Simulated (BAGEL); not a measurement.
# HF/def2-SVP (density fitting with cc-pvqz-jkfit) run of C3H4O2 (2-oxetanone)

What is the vertical ionisation energy of C3H4O2 (2-oxetanone) at HF/def2-SVP (density fitting with cc-pvqz-jkfit)? 

The results are computed with BAGEL 1.2.2.

**Measured values to compare with.**

NIST CCCBDB quotes, for the gas: dipole moment 4.18 D.

The results are compared with them further down.

## (1) The molecule

The species is C3H4O2 (9 atoms), meant as a singlet with charge 0. As SMILES, `O=C1CCO1`. The shape is that of a PBE0-D4/def2-TZVP optimisation.

Bond lengths: O1–C2 1.183 Å, C2–C3 1.518 Å, C3–C4 1.525 Å, C2–O5 1.364 Å, C4–O5 1.455 Å, C3–H6 1.089 Å, C3–H7 1.089 Å, C4–H8 1.090 Å, C4–H9 1.090 Å. Some angles: O1–C2–C3 138.0°, O1–C2–O5 127.8°, C3–C2–O5 94.2°, C2–C3–C4 83.5°, C3–C4–O5 90.4°, C2–O5–C4 91.9°, C2–C3–H6 114.0°, C2–C3–H7 113.9°, C4–C3–H6 116.7°, C4–C3–H7 116.7°.

## (2) The energy at HF/def2-SVP (density fitting with cc-pvqz-jkfit)

Contents of input.json:

```json
{ "bagel" : [

{
  "title" : "molecule",
  "basis" : "svp",
  "df_basis" : "cc-pvqz-jkfit",
  "angstrom" : "true",
  "geometry" : [
    { "atom" : "O", "xyz" : [      -0.260390,       0.465310,      -2.282850 ] },
    { "atom" : "C", "xyz" : [      -0.252220,       0.226590,      -1.124240 ] },
    { "atom" : "C", "xyz" : [       0.770770,       0.020660,      -0.021540 ] },
    { "atom" : "C", "xyz" : [      -0.464540,      -0.184870,       0.848780 ] },
    { "atom" : "O", "xyz" : [      -1.325040,       0.034850,      -0.303280 ] },
    { "atom" : "H", "xyz" : [       1.413500,      -0.845800,      -0.170900 ] },
    { "atom" : "H", "xyz" : [       1.376610,       0.900810,       0.189430 ] },
    { "atom" : "H", "xyz" : [      -0.610920,      -1.186870,       1.251040 ] },
    { "atom" : "H", "xyz" : [      -0.647770,       0.569320,       1.613550 ] }
  ]
},

{ "title" : "hf" },

{ "title" : "print", "file" : "orbitals.molden", "orbitals" : "true" }

]}
```

The run is started by

```bash
$ BAGEL_NUM_THREADS=1 BAGEL input.json > input.out
```

The program printed:

```text
* using 1 threads per process

  ===============================================================
  ===============================================================

  *** Geometry ***

  { "atom" : "O", "xyz" : [     -0.492066,      0.879308,     -4.313961 ] },
  { "atom" : "C", "xyz" : [     -0.476627,      0.428193,     -2.124506 ] },
  { "atom" : "C", "xyz" : [      1.456544,      0.039042,     -0.040705 ] },
  { "atom" : "C", "xyz" : [     -0.877853,     -0.349354,      1.603962 ] },
  { "atom" : "O", "xyz" : [     -2.503963,      0.065857,     -0.573116 ] },
  { "atom" : "H", "xyz" : [      2.671128,     -1.598330,     -0.322954 ] },
  { "atom" : "H", "xyz" : [      2.601416,      1.702284,      0.357971 ] },
  { "atom" : "H", "xyz" : [     -1.154471,     -2.242859,      2.364123 ] },
  { "atom" : "H", "xyz" : [     -1.224108,      1.075859,      3.049168 ] },

  Number of auxiliary basis functions:      734

  Since a DF basis is specified, we compute 2- and 3-index integrals:
    o Being stored without compression. Storage requirement is 0.048 GB

  Number of basis functions:       90
  Number of electrons      :       38

    * METHOD: MOLECULE                             1.01

  *** RHF ***

  === Nuclear Repulsion ===
   172.6081966984

      * DIIS with orbital gradients will be used.

  === RHF iteration (svp) ===
      0       -265.22462966          0.01728894           0.18
      1       -265.36127565          0.01176024           0.18
      2       -265.43133624          0.00194737           0.18
      3       -265.43395420          0.00079910           0.18
      4       -265.43439085          0.00021279           0.18
      5       -265.43445960          0.00012699           0.18
      6       -265.43447966          0.00005416           0.18
      7       -265.43448668          0.00001553           0.18
      8       -265.43448689          0.00000801           0.18
      9       -265.43448693          0.00000200           0.18
     10       -265.43448693          0.00000081           0.18
     11       -265.43448694          0.00000028           0.18
     12       -265.43448694          0.00000012           0.18
     13       -265.43448694          0.00000004           0.18
     14       -265.43448694          0.00000002           0.18
     15       -265.43448694          0.00000001           0.18
     16       -265.43448694          0.00000000           0.18
    * SCF iteration converged.

    * Permanent dipole moment:
           (   -0.902614,     0.315284,    -1.620421) a.u.

    * METHOD: HF                                   3.44

    * METHOD: PRINT                                0.03

  ===============================================================
```

Wall time 4.8 s (1 thread of Arm Neoverse N1, shared host); peak memory 0.16 GiB.

## (3) The doublet cation, same level

Contents of input.json:

```json
{ "bagel": [

{
  "title": "molecule",
  "basis": "svp",
  "df_basis": "cc-pvqz-jkfit",
  "angstrom": "true",
  "geometry": [
    { "atom": "O", "xyz": [   -0.260390,    0.465310,   -2.282850 ] },
    { "atom": "C", "xyz": [   -0.252220,    0.226590,   -1.124240 ] },
    { "atom": "C", "xyz": [    0.770770,    0.020660,   -0.021540 ] },
    { "atom": "C", "xyz": [   -0.464540,   -0.184870,    0.848780 ] },
    { "atom": "O", "xyz": [   -1.325040,    0.034850,   -0.303280 ] },
    { "atom": "H", "xyz": [    1.413500,   -0.845800,   -0.170900 ] },
    { "atom": "H", "xyz": [    1.376610,    0.900810,    0.189430 ] },
    { "atom": "H", "xyz": [   -0.610920,   -1.186870,    1.251040 ] },
    { "atom": "H", "xyz": [   -0.647770,    0.569320,    1.613550 ] }
  ]
},
{
  "title": "uhf",
  "charge": 1,
  "nopen": 1
},
{
  "title": "print",
  "file": "orbitals.molden",
  "orbitals": "true"
}

]}
```

The run is started by

```bash
$ BAGEL_NUM_THREADS=1 BAGEL input.json > input.out
```

The program printed:

```text
* using 1 threads per process

  ===============================================================
  ===============================================================

  *** Geometry ***

  { "atom" : "O", "xyz" : [     -0.492066,      0.879308,     -4.313961 ] },
  { "atom" : "C", "xyz" : [     -0.476627,      0.428193,     -2.124506 ] },
  { "atom" : "C", "xyz" : [      1.456544,      0.039042,     -0.040705 ] },
  { "atom" : "C", "xyz" : [     -0.877853,     -0.349354,      1.603962 ] },
  { "atom" : "O", "xyz" : [     -2.503963,      0.065857,     -0.573116 ] },
  { "atom" : "H", "xyz" : [      2.671128,     -1.598330,     -0.322954 ] },
  { "atom" : "H", "xyz" : [      2.601416,      1.702284,      0.357971 ] },
  { "atom" : "H", "xyz" : [     -1.154471,     -2.242859,      2.364123 ] },
  { "atom" : "H", "xyz" : [     -1.224108,      1.075859,      3.049168 ] },

  Number of auxiliary basis functions:      734

  Since a DF basis is specified, we compute 2- and 3-index integrals:
    o Being stored without compression. Storage requirement is 0.048 GB

  Number of basis functions:       90
  Number of electrons      :       38

    * METHOD: MOLECULE                             0.99

  *** Open-shell HF ***

  === Nuclear Repulsion ===
   172.6081966984

      * DIIS with orbital gradients will be used.

  === UHF iteration (svp) ===
      0       -264.73913184          0.03601556           0.35
      1       -264.86303230          0.03184245           0.35
      2       -264.92263871          0.02485693           0.36
      3       -265.01980744          0.00378797           0.35
      4       -265.03898933          0.00311476           0.35
      5       -265.04997966          0.00208023           0.35
      6       -265.06022582          0.00077155           0.36
      7       -265.06058755          0.00050179           0.35
      8       -265.06114261          0.00020592           0.35
      9       -265.06134780          0.00017384           0.35
[... 19 lines of this table left out ...]
     29       -265.06171082          0.00000002           0.35
     30       -265.06171082          0.00000002           0.35
     31       -265.06171082          0.00000001           0.35
     32       -265.06171082          0.00000001           0.35
    * SCF iteration converged.

    * S^2 (UHF) is 0.9877

    * Permanent dipole moment:
           (   -0.325106,     0.301709,    -1.495815) a.u.

    * METHOD: UHF                                 11.95

    * METHOD: PRINT                                0.03

  ===============================================================
```

Wall time 13 s (1 thread of Arm Neoverse N1, shared host); peak memory 0.16 GiB.

## (4) Results

At HF/def2-SVP (density fitting with cc-pvqz-jkfit):

| quantity | value |
| --- | --- |
| singlet C3H4O2: total energy | -265.43449 Eh |
| singlet C3H4O2: dipole moment | 4.78 D |
| singlet C3H4O2: HOMO energy | -12.25 eV |
| singlet C3H4O2: LUMO energy | 4.50 eV |
| singlet C3H4O2: HOMO–LUMO gap | 16.75 eV |
| doublet cation: total energy | -265.06171 Eh |
| doublet cation: ⟨S²⟩ | 0.988 |
| vertical ionisation energy (to the doublet cation) | 10.144 eV |

**Reading.** Removing an electron at fixed nuclei costs 10.14 eV (234 kcal/mol). −ε(HOMO) before ionisation, 12.25 eV, is 2.11 eV above this ionisation energy. At HF/def2-SVP: Experiment gives 4.18 D for the dipole moment (NIST CCCBDB), so the computed value is 0.60 D (14 %) too high. ⟨S²⟩ (doublet cation) is 0.99 where a pure doublet has 0.75: the reference is spin-contaminated.
